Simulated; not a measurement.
# NS+ (singlet): correlated methods under varied settings at distance N1–S2 = 2.656 Å

Aim: run NS+ (singlet) at one geometry under a spread of methods and options, and see what each costs and gives.

Program: an electronic-structure code, Gaussian basis. Level of theory: the settings change from run to run. These are calculated values, not measurements.

37 further runs of the same task are left out: 8 for a known fault of the program, 28 that didn't finish, 1 set aside as unsound or not needed. Runs told in other sessions of the task aren't counted.

## 1. The system

The geometry derives from a PBE0/def2-TZVP stationary point (not a proven minimum). One bond is set to the value named and the two fragments are kept rigid.

2 atoms, charge 1, spin multiplicity 1.

Atoms are counted from 1 here; the program's logs count them from 0.

No contacts short enough for the rule that draws bonds.

## 2. CCSD(T) on RHF/6-31G

in.yaml reads:

```yaml
crystal:
  periodic: [false, false, false]
  atoms:
    - {symbol: N, position_ang: [0.000000, 0.000000, 0.000000]}
    - {symbol: S, position_ang: [0.000000, 0.000000, 2.656000]}
basis:
  gaussian: {orbitals: 6-31G, fitting: {mean_field: def2-universal-jkfit}}
total_charge: 1
magnetization: {spin_polarized: false}
correlation: {method: ccsd_t, electrons: outside_noble_gas}
```

Launch:

```bash
> dft run in.yaml --threads 1 --pin off --events-out ev --progress --plain --max-ram 2393MiB
```

Output, shortened:

```text
Functional definition: HF
  name "HF"
  cite "Fock, Z. Phys. 61, 126 (1930) doi:10.1007/BF01340294"
  parent pbe
[...]
205 factors; integrals over basis functions are off by at most 2.1e-3 eV
[...]
mean field -12278.42865004 eV, -451.2239302709 hartree, gradient 2.8e-6 eV, S^2 0.000000; 21 other end points of the search recorded, 0 dependent functions left out; unrestricted orbitals would lower it
[...]
determinant -12278.42865004 eV, -451.2239302709 hartree, with singles and doubles -12282.75091517 eV, -451.3827705850 hartree
determinant -12278.25687784 eV, -451.2176177593 hartree, with singles and doubles -12282.52672659 eV, -451.3745318065 hartree
determinant -12276.72186226 eV, -451.1612069770 hartree, with singles and doubles -12282.09539797 eV, -451.3586807720 hartree
determinant -12276.66885699 eV, -451.1592590694 hartree, with singles and doubles -12280.96807200 eV, -451.3172523070 hartree
determinant -12276.07744548 eV, -451.1375250971 hartree, with singles and doubles -12280.14201091 eV, -451.2868951219 hartree
determinant -12275.97785200 eV, -451.1338651045 hartree, with singles and doubles -12280.34650418 eV, -451.2944101107 hartree
determinant -12272.88509447 eV, -451.0202083617 hartree, with singles and doubles -12283.67384592 eV, -451.4166876644 hartree
unrestricted determinant -12286.65234788 eV, -451.5261455924 hartree, S^2 2.9079
6 core orbitals not correlated: weight in the atoms' cores, before any rotation towards them, 1.000 or more for the frozen orbitals, at most 0.000 for the correlated occupied ones
reference -12272.88509447 eV, -451.0202083617 hartree; 5, 5 occupied and 11, 11 virtual orbitals, 205 factors
second order -24.55060896 eV of doubles, -0.00000000 eV of singles
cycle   1  -9.21772023 eV  change     1.8e0 eV  update   2.2e-1
[...]
cycle  39  -17.91711380 eV  change    2.5e-6 eV  update   2.1e-7
perturbative correction -5.62921579 eV, -0.2068698648 hartree
WARN: the results are in doubt because among natural orbitals full CI differs from the method by +5.063 eV
Total energy: -12296.43142406 eV, -451.8855200138 hartree
In doubt: among natural orbitals full CI differs from the method by +5.063 eV
```

Wall time 1.4 s (1 thread of Arm Neoverse V1, shared host).

From the report: correlation -23.5463 eV; T1 0.077; largest double amplitude 0.91. Mind the lines of doubt at the end of the log.

## 3. BCCD(T)/def2-SVP

in.yaml reads:

```yaml
crystal:
  periodic: [false, false, false]
  atoms:
    - {symbol: N, position_ang: [0.000000, 0.000000, 0.000000]}
    - {symbol: S, position_ang: [0.000000, 0.000000, 2.656000]}
basis:
  gaussian: {orbitals: def2-SVP}
total_charge: 1
magnetization: {spin_polarized: false}
hamiltonian: {xc: {name: PBE0}}
correlation: {method: bccd_t, electrons: valence}
```

Same command.

Output, shortened:

```text
Functional definition: PBE0
  name "PBE0"
  cite "Adamo & Barone, J. Chem. Phys. 110, 6158 (1999) doi:10.1063/1.478522"
  cite "Perdew, Burke & Ernzerhof, Phys. Rev. Lett. 77, 3865 (1996) doi:10.1103/PhysRevLett.77.3865"
  parent pbe
[...]
302 factors; integrals over basis functions are off by at most 3.7e-4 eV
[...]
mean field -12293.57231649 eV, -451.7804497483 hartree, gradient 3.3e-6 eV, S^2 0.000000; 4 other end points of the search recorded, 0 dependent functions left out; unrestricted orbitals would lower it
[...]
unrestricted determinant -12279.70587227 eV, -451.2708673225 hartree, S^2 2.8840
6 core orbitals not correlated: weight in the atoms' cores, before any rotation towards them, 1.000 or more for the frozen orbitals, at most 0.000 for the correlated occupied ones
reference -12270.33233707 eV, -450.9263962575 hartree; 5, 5 occupied and 21, 21 virtual orbitals, 302 factors
second order -17.62820446 eV of doubles, -1.01933480 eV of singles
cycle   1  -10.12930984 eV  change     1.4e0 eV  update   2.4e-1
[...]
cycle  39  -16.16668660 eV  change   -3.6e-7 eV  update   4.7e-7
perturbative correction -6.61676074 eV, -0.2431614721 hartree
WARN: the results are in doubt because among natural orbitals full CI differs from the method by +3.399 eV
Total energy: -12293.11578441 eV, -451.7636725038 hartree
In doubt: among natural orbitals full CI differs from the method by +3.399 eV
```

Wall time 2.2 s (1 thread of Arm Neoverse V1, shared host).

From the report: correlation -22.7834 eV; largest double amplitude 0.71. Mind the lines of doubt at the end of the log.

## 4. MRCISD+Q(relaxed)(6,4)/6-31G

in.yaml reads:

```yaml
crystal:
  periodic: [false, false, false]
  atoms:
    - {symbol: N, position_ang: [0.000000, 0.000000, 0.000000]}
    - {symbol: S, position_ang: [0.000000, 0.000000, 2.656000]}
basis:
  gaussian: {orbitals: 6-31G}
total_charge: 1
hamiltonian: {pseudopotentials: {relativity: none}}
correlation: {method: fic_mrcisd_q_relaxed, electrons: outside_noble_gas, active_space: {window: {electrons: 6, orbitals: 4}}}
```

Launched as before.

Output:

```text
Functional definition: HF
  name "HF"
  cite "Fock, Z. Phys. 61, 126 (1930) doi:10.1007/BF01340294"
  parent pbe
  exchange = exact_x
  correlation = 0
272 factors; integrals over basis functions are off by at most 1.9e-4 eV
mean field evaluation 1: about -12272.8386 eV, gradient 6.8e0 eV
mean field evaluation 2: about -12272.8392 eV, gradient 6.8e0 eV
mean field evaluation 4: about -12273.0963 eV, gradient 2.8e0 eV
mean field evaluation 8: about -12272.8872 eV, gradient 2.6e-1 eV
mean field evaluation 16: about -12276.7227 eV, gradient 9.9e-2 eV
mean field evaluation 32: about -12278.4294 eV, gradient 3.3e-3 eV
mean field evaluation 64: about -12278.4294 eV, gradient 6.3e-5 eV
mean field evaluation 96: about -12278.4078 eV, gradient 2.0e0 eV
mean field evaluation 128: about -12278.2576 eV, gradient 4.8e-6 eV
mean field evaluation 160: about -12274.4859 eV, gradient 1.1e1 eV
mean field evaluation 192: about -12273.8867 eV, gradient 6.3e0 eV
mean field -12278.42941340 eV, -451.2239583240 hartree, gradient 2.3e-6 eV, S^2 0.000000; 18 other end points of the search recorded, 0 dependent functions left out; unrestricted orbitals would lower it
[... 1 line left out ...]
state -12280.96775089 eV, -451.3172405063 hartree
contracted CI cycle   1: correlation 0.00000000 eV, 0.0000000000 hartree, residual 1.15e1 eV
contracted CI cycle   2: correlation -2.61366233 eV, -0.0960503192 hartree, residual 2.80e0 eV
contracted CI cycle   3: correlation -2.88010438 eV, -0.1058418838 hartree, residual 2.10e0 eV
contracted CI cycle   4: correlation -3.01628721 eV, -0.1108465105 hartree, residual 1.81e0 eV
contracted CI cycle   5: correlation -3.15518586 eV, -0.1159509418 hartree, residual 1.48e0 eV
contracted CI cycle   6: correlation -3.26116594 eV, -0.1198456378 hartree, residual 1.60e0 eV
contracted CI cycle   7: correlation -3.48891033 eV, -0.1282150899 hartree, residual 2.74e0 eV
contracted CI cycle   8: correlation -2.68698246 eV, -0.0987447841 hartree, residual 2.66e0 eV
contracted CI cycle   9: correlation -2.81470410 eV, -0.1034384677 hartree, residual 1.01e0 eV
contracted CI cycle  10: correlation -2.84046163 eV, -0.1043850394 hartree, residual 6.34e-1 eV
contracted CI cycle  11: correlation -2.85196157 eV, -0.1048076547 hartree, residual 4.42e-1 eV
contracted CI cycle  12: correlation -2.85892209 eV, -0.1050634489 hartree, residual 3.61e-1 eV
contracted CI cycle  13: correlation -2.86317082 eV, -0.1052195870 hartree, residual 2.60e-1 eV
contracted CI cycle  14: correlation -2.86555153 eV, -0.1053070764 hartree, residual 1.76e-1 eV
contracted CI cycle  15: correlation -2.86647357 eV, -0.1053409607 hartree, residual 1.25e-1 eV
contracted CI cycle  16: correlation -2.86714750 eV, -0.1053657274 hartree, residual 1.22e-1 eV
contracted CI cycle  17: correlation -2.87021511 eV, -0.1054784597 hartree, residual 5.44e-1 eV
contracted CI cycle  18: correlation -2.86341007 eV, -0.1052283791 hartree, residual 3.47e-1 eV
contracted CI cycle  19: correlation -2.86510590 eV, -0.1052906998 hartree, residual 1.19e-1 eV
contracted CI cycle  20: correlation -2.86555938 eV, -0.1053073649 hartree, residual 8.78e-2 eV
contracted CI cycle  21: correlation -2.86584524 eV, -0.1053178700 hartree, residual 6.77e-2 eV
contracted CI cycle  22: correlation -2.86596594 eV, -0.1053223058 hartree, residual 3.59e-2 eV
contracted CI cycle  23: correlation -2.86600014 eV, -0.1053235625 hartree, residual 2.18e-2 eV
contracted CI cycle  24: correlation -2.86601402 eV, -0.1053240727 hartree, residual 1.74e-2 eV
contracted CI cycle  25: correlation -2.86602372 eV, -0.1053244290 hartree, residual 1.42e-2 eV
contracted CI cycle  26: correlation -2.86603242 eV, -0.1053247488 hartree, residual 1.33e-2 eV
contracted CI cycle  27: correlation -2.86604836 eV, -0.1053253347 hartree, residual 2.87e-2 eV
contracted CI cycle  28: correlation -2.86598931 eV, -0.1053231647 hartree, residual 4.37e-2 eV
contracted CI cycle  29: correlation -2.86601293 eV, -0.1053240327 hartree, residual 1.25e-2 eV
[... 369 lines left out ...]
contracted CI cycle 203: correlation -3.72212711 eV, -0.1367856485 hartree, residual 1.55e-4 eV
contracted CI cycle 204: correlation -3.72212712 eV, -0.1367856486 hartree, residual 2.17e-4 eV
contracted CI cycle 205: correlation -3.72212713 eV, -0.1367856491 hartree, residual 7.47e-4 eV
contracted CI cycle 206: correlation -3.72212710 eV, -0.1367856480 hartree, residual 5.24e-4 eV
contracted CI cycle 207: correlation -3.72212711 eV, -0.1367856483 hartree, residual 1.96e-4 eV
contracted CI cycle 208: correlation -3.72212711 eV, -0.1367856483 hartree, residual 1.14e-4 eV
contracted CI cycle 209: correlation -3.72212711 eV, -0.1367856484 hartree, residual 8.33e-5 eV
contracted CI cycle 210: correlation -3.72212711 eV, -0.1367856484 hartree, residual 7.68e-5 eV
contracted CI cycle 211: correlation -3.72212711 eV, -0.1367856484 hartree, residual 7.78e-5 eV
contracted CI cycle 212: correlation -3.72212711 eV, -0.1367856484 hartree, residual 1.01e-4 eV
contracted CI cycle 213: correlation -3.72212711 eV, -0.1367856485 hartree, residual 3.44e-4 eV
contracted CI cycle 214: correlation -3.72212711 eV, -0.1367856483 hartree, residual 2.60e-4 eV
contracted CI cycle 215: correlation -3.72212711 eV, -0.1367856483 hartree, residual 8.45e-5 eV
contracted CI cycle 216: correlation -3.72212711 eV, -0.1367856483 hartree, residual 5.25e-5 eV
contracted CI cycle 217: correlation -3.72212711 eV, -0.1367856484 hartree, residual 4.20e-5 eV
contracted CI cycle 218: correlation -3.72212711 eV, -0.1367856484 hartree, residual 3.58e-5 eV
contracted CI cycle 219: correlation -3.72212711 eV, -0.1367856484 hartree, residual 3.90e-5 eV
contracted CI cycle 220: correlation -3.72212711 eV, -0.1367856484 hartree, residual 7.36e-5 eV
contracted CI cycle 221: correlation -3.72212713 eV, -0.1367856492 hartree, residual 3.70e-3 eV
contracted CI cycle 222: correlation -3.72212711 eV, -0.1367856483 hartree, residual 8.04e-5 eV
contracted CI cycle 223: correlation -3.72212711 eV, -0.1367856483 hartree, residual 4.06e-5 eV
contracted CI cycle 224: correlation -3.72212711 eV, -0.1367856484 hartree, residual 2.70e-5 eV
contracted CI cycle 225: correlation -3.72212711 eV, -0.1367856484 hartree, residual 1.99e-5 eV
contracted CI cycle 226: correlation -3.72212711 eV, -0.1367856484 hartree, residual 1.91e-5 eV
contracted CI cycle 227: correlation -3.72212711 eV, -0.1367856484 hartree, residual 2.47e-5 eV
contracted CI cycle 228: correlation -3.72212711 eV, -0.1367856484 hartree, residual 4.18e-5 eV
contracted CI cycle 229: correlation -3.72212711 eV, -0.1367856484 hartree, residual 5.27e-4 eV
contracted CI cycle 230: correlation -3.72212711 eV, -0.1367856483 hartree, residual 5.02e-5 eV
contracted CI cycle 231: correlation -3.72212711 eV, -0.1367856483 hartree, residual 2.32e-5 eV
contracted CI cycle 232: correlation -3.72212711 eV, -0.1367856484 hartree, residual 1.50e-5 eV
contracted CI cycle 233: correlation -3.72212711 eV, -0.1367856484 hartree, residual 1.22e-5 eV
contracted CI cycle 234: correlation -3.72212711 eV, -0.1367856484 hartree, residual 1.09e-5 eV
contracted CI cycle 235: correlation -3.72212711 eV, -0.1367856484 hartree, residual 1.10e-5 eV
contracted CI cycle 236: correlation -3.72212711 eV, -0.1367856484 hartree, residual 1.94e-5 eV
contracted CI cycle 237: correlation -3.72212711 eV, -0.1367856484 hartree, residual 3.07e-4 eV
contracted CI cycle 238: correlation -3.72212711 eV, -0.1367856483 hartree, residual 2.21e-5 eV
contracted CI cycle 239: correlation -3.72212711 eV, -0.1367856484 hartree, residual 1.13e-5 eV
contracted CI cycle 240: correlation -3.72212711 eV, -0.1367856484 hartree, residual 7.77e-6 eV
contracted CI cycle 241: correlation -3.72212711 eV, -0.1367856484 hartree, residual 5.73e-6 eV
contracted CI cycle 242: correlation -3.72212711 eV, -0.1367856484 hartree, residual 4.79e-6 eV
contracted CI cycle 243: correlation -3.72212711 eV, -0.1367856484 hartree, residual 6.85e-6 eV
contracted CI cycle 244: correlation -3.72212711 eV, -0.1367856484 hartree, residual 1.52e-5 eV
contracted CI cycle 245: correlation -3.72212711 eV, -0.1367856483 hartree, residual 6.72e-5 eV
contracted CI cycle 246: correlation -3.72212711 eV, -0.1367856484 hartree, residual 1.03e-5 eV
contracted CI cycle 247: correlation -3.72212711 eV, -0.1367856484 hartree, residual 5.24e-6 eV
contracted CI cycle 248: correlation -3.72212711 eV, -0.1367856484 hartree, residual 3.52e-6 eV
state -12279.10153519 eV, -451.2486583441 hartree; corrected -12284.79280447 eV, -451.4578086327 hartree
state -12280.33128044 eV, -451.2938506485 hartree; corrected -12284.86378073 eV, -451.4604169620 hartree
WARN: the results are in doubt because another end's mean lies 0.636 eV lower, and its corrected mean 0.167 eV higher
Total energy: -12284.86378073 eV, -451.4604169620 hartree
In doubt: another end's mean lies 0.636 eV lower, and its corrected mean 0.167 eV higher
```

It took 7 s on 1 thread of Arm Neoverse V1, shared host.

From the report: 10 determinants; active occupations 2.00, 2.00, 1.63, 0.37. Mind the lines of doubt at the end of the log.

(Continued in part 2 of 2.)
